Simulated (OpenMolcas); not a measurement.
**H2S (hydrogen sulfide): levels of theory compared**

Aim: a comparison of 6 runs (B2PLYP/pcseg-0, PBE/pcseg-0, PBE0/pcseg-0, SVWN5/pcseg-0, MP2/pcseg-0, CISD/pcseg-0) of H2S (hydrogen sulfide). 

Program for the calculation: OpenMolcas 26.06.

**Experimental background.**

For the gas, Raman spectroscopy puts the symmetric stretch ν₁ at 2602 cm⁻¹ at room temperature, in a natural fluid inclusion that also holds CH₄, CO₂ and N₂ [3]. Infrared absorption of H₂S diluted in SF₆ has its characteristic peak at 2625 cm⁻¹ [2]. The first is assigned to ν₁ but lies roughly 10 cm⁻¹ below the value of the isolated molecule, as expected for a dense gas mixture. The second is a maximum within the rotational structure, not a band origin, and does not separate the symmetric from the antisymmetric stretch.

In ice at 10 K, H₂S formed from SO₂ and H atoms absorbs at 2559 cm⁻¹ [1]. A small band at 1860 cm⁻¹ in the deuterium experiment is assigned to the D–S stretch of solid D₂S [1]. Both belong to molecules with neighbours, which lower the stretching frequency, so the gas values suit a free-molecule calculation better. Harmonic S–H frequencies should be expected roughly 4% above the measured fundamentals.

Photofragment excitation of jet-cooled H₂S in argon gives a single rovibronic line, 0₀₀–1₁₀ (upper–lower), at 71877.7 cm⁻¹, and a feature dominated by 1₁₀–0₀₀ at 71916.5 cm⁻¹ [4]. The rotationless band origin lies between them. These lines test energy differences between specific levels, not a vertical excitation energy.

Sources

[1] "Chemical pathways of SO2 with hydrogen atoms on interstellar ice analogues" (2024, arXiv:2411.09129)
[2] "Electrochemical and Infrared Absorption Spectroscopy Detection of SF6 Decomposition Products" (2017, doi:10.3390/s17112627)
[3] "Phase transitions in natural C-O-H-N-S fluid inclusions - implications for gas mixtures and the behavior of solid H2S at low temperatures" (2021, doi:10.1038/s41467-021-27269-6)
[4] "Rotational and nuclear-spin level dependent photodissociation dynamics of H2S" (2021, doi:10.1038/s41467-021-24782-6)

This is context; the session makes no direct comparison.

## (1) The molecule

H2S has 3 atoms, charge 0, and is taken as a singlet. As SMILES, `S`. The S1–H2 distance was set to 2.012 Å, away from the relaxed value. At this shape a bond of the SMILES string is far longer than usual.

Bond lengths: S1–H3 1.341 Å. A long bond or contact: S1–H2 2.012 Å.

## (2) The energy at B2PLYP/pcseg-0 (run 1)

File run.inp:

```
* H2S Kohn-Sham DFT
&GATEWAY
BASLIB=$CurrDir
COORD
3
angstrom
S        0.694306      -0.919771       0.284651
H        0.097900       0.997700       0.162400
H       -0.394594      -1.356271      -0.365549
BASIS=pcseg-0
GROUP=NoSym
&SEWARD
GRIDINPUT
Grid=UltraFine
End of Grid
&SCF
KSDFT=B2PLYP_SCF
THRESHOLDS=1e-10 1e-07 1e-07 1e-05
PRORBITALS=1 1
&MBPT2
FROZEN=5
```

The basis set pcseg-0 is read from a file made from the Basis Set Exchange's data (not shown).

The run is started by

```console
$ export MOLCAS_MEM=1860
$ pymolcas run.inp > run.log
```

The log of the run:

```text
--- Start Module: gateway ---
[...]
--- Stop Module: gateway /rc=_RC_ALL_IS_WELL_ ---
[...]
      Basis functions           17
[...]
--- Start Module: scf ---
[...]
       Convergence after  10 Iterations
[...]
::    Total KS-DFT energy                            -398.6113242508
[...]
      Total spin, S                                     0.0000000000
[...]
      Total electronic charge=   18.000000
      Total            charge=   -0.000000
[...]
      Dipole Moment (debye):
      Origin of the operator (angstrom)=    0.6443   -0.8759    0.2617
                   X= -1.4614E+00               Y=  3.1745E-01               Z= -7.7467E-01           Total=  1.6842E+00
      Quadrupole Moment (debye*angstrom):
[...]
--- Stop Module: scf /rc=_RC_ALL_IS_WELL_ ---
[...]
--- Start Module: mbpt2 ---
[...]
 ###    WARNING: MP2 implementation intended for RHF references only         ###
 ###############################################################################
MBPT2 WARNING: Reference function according to RunFile:KS-DFT
I'll assume you know what you're doing and continue
WARNING!
Default frozen orbitals as non valence orbitals is overwritten by user input.
Default values:   5
[...]
       Reference weight ( Cref**2 )         =        0.92413
::    Total MBPT2 energy                             -398.7086685152
[...]
      Total MBPT2 calculations                           0.04      0.03
--- Stop Module: mbpt2 /rc=_RC_ALL_IS_WELL_ ---
[...]
```

Wall time 2.6 s (1 thread of Arm Neoverse V2, shared host); peak memory 0.37 GiB.

## (3) The energy at PBE/pcseg-0 (run 2)

run.inp: that of step 2 with these lines changed.

```diff
@@ -1,2 +1 @@
-* H2S Kohn-Sham DFT
 &GATEWAY
@@ -16,6 +15,4 @@
 &SCF
-KSDFT=B2PLYP_SCF
+KSDFT=PBE
 THRESHOLDS=1e-10 1e-07 1e-07 1e-05
 PRORBITALS=1 1
-&MBPT2
-FROZEN=5
```

The basis set pcseg-0 is read from a file made from the Basis Set Exchange's data (not shown).

The run is started by

```console
$ export MOLCAS_MEM=1860
$ pymolcas run.inp > run.log
```

The log of the run:

```text
--- Start Module: gateway ---
[...]
--- Stop Module: gateway /rc=_RC_ALL_IS_WELL_ ---
--- Start Module: seward ---
[...]
      Basis functions           17
--- Stop Module: seward /rc=_RC_ALL_IS_WELL_ ---
--- Start Module: scf ---
[...]
       Convergence after  11 Iterations
[...]
::    Total KS-DFT energy                            -398.6559446366
[...]
      Total spin, S                                     0.0000000000
[...]
      Total electronic charge=   18.000000
      Total            charge=   -0.000000
[...]
      Dipole Moment (debye):
      Origin of the operator (angstrom)=    0.6443   -0.8759    0.2617
                   X= -1.4598E+00               Y=  3.6889E-01               Z= -7.6820E-01           Total=  1.6903E+00
      Quadrupole Moment (debye*angstrom):
[...]
--- Stop Module: scf /rc=_RC_ALL_IS_WELL_ ---
[...]
```

It took 2.7 s on 1 thread of Arm Neoverse V2, shared host; peak memory 0.37 GiB.

Runs 3 to 5 aren't shown in full; the table further down has their settings and results.

## (4) A single-point energy at CISD/pcseg-0 (run 6)

File run.inp:

```
* H2S CISD
>>> EXPORT MOLCAS_PRINT=2

&GATEWAY
 BasLib = $CurrDir
 Coord
 3
 angstrom
 S        0.694306      -0.919771       0.284651
 H        0.097900       0.997700       0.162400
 H       -0.394594      -1.356271      -0.365549
 Basis = pcseg-0
 Group = NoSym

&SEWARD

&SCF
 Thresholds = 1e-10 1e-07 1e-07 1e-05
 PrOrbitals = 1 1

&MOTRA
 Frozen = 5

&GUGA
 Electrons = 8
 Spin = 1
 Inactive = 4
 Active = 0
 CIAll = 1

&CPF
 SDCI
```

The basis set pcseg-0 is read from a file made from the Basis Set Exchange's data (not shown).

The run is started by

```console
$ export MOLCAS_MEM=1860
$ pymolcas run.inp > run.log
```

The log of the run:

```text
--- Start Module: gateway ---
[...]
--- Stop Module: gateway /rc=_RC_ALL_IS_WELL_ ---
[...]
      Basis functions           17
[...]
       Convergence after  10 Iterations
[...]
::    Total SCF energy                               -398.0792029789
[...]
      Total spin, S                                     0.0000000000
[...]
      *** WARNING: Default frozen orbitals is overwritten by user input.
      *** Default values:   5
[...]
--- Start Module: guga ---
[...]
--- Stop Module: guga /rc=_RC_ALL_IS_WELL_ ---
--- Start Module: cpf ---
[...]
      Active orbitals                            0       0
[...]
      Spin quantum number                      0.0
[...]
     FINAL CI ENERGY          -398.17335005
     FINAL CORRELATION ENERGY   -0.09414707  REFERENCE ENERGY    -398.07920298
[...]
     REL. CI ENERGY           -398.17335005
[...]
      Total electronic charge=   18.000000
      Total            charge=    0.000000
[...]
      Dipole Moment (debye):
      Origin of the operator (angstrom)=    0.6443   -0.8759    0.2617
                   X= -1.3984E+00               Y=  1.5016E-01               Z= -7.5796E-01           Total=  1.5977E+00
      Quadrupole Moment (debye*angstrom):
[...]
--- Stop Module: cpf /rc=_RC_ALL_IS_WELL_ ---
[...]
```

Run time: 1.6 s. Hardware: 1 thread of Arm Neoverse V2, shared host; peak memory 0.37 GiB.

## (5) Overview of the runs

```
run           level  frozen core orbitals  integration grid  energy (Eh)  dipole moment (D) of the reference  HOMO energy (eV)  LUMO energy (eV)  wall time
  1  B2PLYP/pcseg-0                     5         UltraFine  -398.637607                                1.68             -8.62             -1.77      2.6 s
  2     PBE/pcseg-0                     –         UltraFine  -398.655945                                1.69             -5.98             -3.94      2.7 s
  3    PBE0/pcseg-0                     –         UltraFine  -398.673767                                1.80             -7.42             -3.08      2.8 s
  4   SVWN5/pcseg-0                     –         UltraFine  -397.447547                                1.83             -5.95             -3.95      2.4 s
  5     MP2/pcseg-0                     5                 –  -398.152574                                1.78            -10.72              0.39      1.5 s
  6    CISD/pcseg-0                     5                 –  -398.173350                                1.78            -10.72              0.39      1.6 s
```

## (6) What came out

| quantity | value |
| --- | --- |
| run 6: total energy | -398.17335 Eh |
| run 6: dipole moment (mean-field density) | 1.78 D |
| run 6: HOMO energy (Hartree–Fock orbitals) | -10.72 eV |
| run 6: LUMO energy (Hartree–Fock orbitals) | 0.39 eV |
| run 6: HOMO–LUMO gap (Hartree–Fock orbitals) | 11.11 eV |
| run 6: correlation energy (5 core orbitals frozen) | -94.1 mEh |

**Reading.** Over runs 1, 2, 3, 4 the dipole moment (its size) runs from 1.68 D (B2PLYP/pcseg-0) to 1.83 D (SVWN5/pcseg-0). A double hybrid's value is that of its SCF part. Over runs 1, 2, 3, 4 the HOMO–LUMO gap runs from 2.00 eV (SVWN5/pcseg-0) to 6.85 eV (B2PLYP/pcseg-0). For B2PLYP the log adds the whole second-order term; the table takes 0.27 of it, as the functional is defined. Totals of different functionals can't be ranked against each other. All runs together took 14 s, the longest 2.8 s.
